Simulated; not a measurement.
InAs (zinc blende, F-43m), a = 6.186 Å, b = 6.186 Å, c = 6.186 Å, α = 90.00°, β = 90.00°, γ = 90.00°; the cell used has 2 atoms.

Relaxed with PBE.

### Question
Which orbitals make up the states near the Fermi level at the PBE level (PAW)?

### Answer
Within 0.5 eV of the Fermi level: As 4p 83 %, In 5p 14 %. Projections are on Löwdin-orthogonalised atomic valence shells; empty p or d shells of many metals are not among them.

### Question
Tabulate the density of states.

### Answer
States/eV per cell of 2 atoms, in 0.25 eV bins, energy from the Fermi level.

```csv
E (eV),total,As 4p,In 5p,In 5s
-7.85,0.00,0.00,0.00,0.00
-7.60,0.00,0.00,0.00,0.00
-7.35,0.00,0.00,0.00,0.00
-7.10,0.00,0.00,0.00,0.00
-6.85,0.00,0.00,0.00,0.00
-6.60,0.00,0.00,0.00,0.00
-6.35,0.00,0.00,0.00,0.00
-6.10,0.00,0.00,0.00,0.00
-5.85,0.00,0.00,0.00,0.00
-5.60,0.28,0.13,0.00,0.15
-5.35,3.13,1.39,0.16,1.49
-5.10,1.31,0.58,0.09,0.57
-4.85,0.79,0.35,0.05,0.32
-4.60,0.56,0.24,0.04,0.21
-4.35,0.42,0.19,0.03,0.16
-4.10,0.33,0.15,0.02,0.12
-3.85,0.26,0.12,0.01,0.09
-3.60,0.21,0.09,0.01,0.07
-3.35,0.17,0.07,0.01,0.06
-3.10,0.27,0.14,0.06,0.05
-2.85,1.56,0.91,0.55,0.06
-2.60,1.41,0.83,0.46,0.07
-2.35,1.48,0.91,0.47,0.06
-2.10,1.94,1.25,0.59,0.06
-1.85,1.95,1.29,0.56,0.05
-1.60,1.86,1.28,0.50,0.04
-1.35,1.78,1.27,0.44,0.03
-1.10,1.73,1.28,0.39,0.02
-0.85,1.27,0.98,0.26,0.01
-0.60,0.73,0.58,0.13,0.01
-0.35,0.44,0.36,0.06,0.00
-0.10,0.13,0.11,0.01,0.00
0.15,0.00,0.00,0.00,0.00
0.40,0.01,0.01,0.00,0.00
0.65,0.02,0.01,0.00,0.01
0.90,0.10,0.03,0.02,0.03
1.15,0.34,0.09,0.08,0.11
1.40,0.44,0.12,0.11,0.14
1.65,0.59,0.16,0.16,0.16
1.90,0.98,0.24,0.34,0.22
2.15,1.78,0.48,0.58,0.41
2.40,2.03,0.59,0.61,0.48
2.65,1.34,0.41,0.38,0.30
2.90,0.98,0.29,0.31,0.20
3.15,0.83,0.24,0.30,0.16
3.40,0.82,0.22,0.34,0.14
3.65,0.84,0.20,0.42,0.11
3.90,1.08,0.26,0.58,0.11
4.15,2.06,0.47,1.14,0.11
4.40,1.77,0.40,1.01,0.08
4.65,1.15,0.26,0.69,0.05
```

Symmetry was held in the PBE relaxation. The measured gap is 0.44 eV (E0, Γ; static lattice; as given in arXiv:2302.06325), which this level misses. Spin–orbit coupling is left out wherever it is not named.

Potentials: the later of the program's two PAW sets.
